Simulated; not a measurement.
CaCl₂ (Pnnm, No. 58)

Level of theory: r²SCAN+rVV10 (PAW).

Numerical settings: plane-wave cutoff 500 eV, 6×6×10 k mesh (along the axes of the cell as run), Fermi–Dirac smearing 0.05 eV, scalar-relativistic PAW data made under PBE.

Cell (relaxed at this level):

Space group Pnnm (No. 58); a = 6.156 Å, b = 6.463 Å, c = 4.125 Å, α = β = γ = 90.00°

```json
[
 {"atom": "Ca", "site": "2a", "symmetry": "..2/m", "x": "0.0000", "y": "0.0000", "z": "0.0000"},
 {"atom": "Cl", "site": "4g", "symmetry": "..m", "x": "0.2622", "y": "0.3409", "z": "0.0000"}
]
```

```yaml
band_gap: 6.03 eV (on the SCF k mesh)
```

Measured, for comparison: band gap 6.9 eV (temperature not stated, not corrected to a static lattice; as tabulated in Aguado et al. (1999), arXiv:cond-mat/9901145). Computed (rounded) less measured: band gap -0.87 eV.

Computed values are for the static lattice.
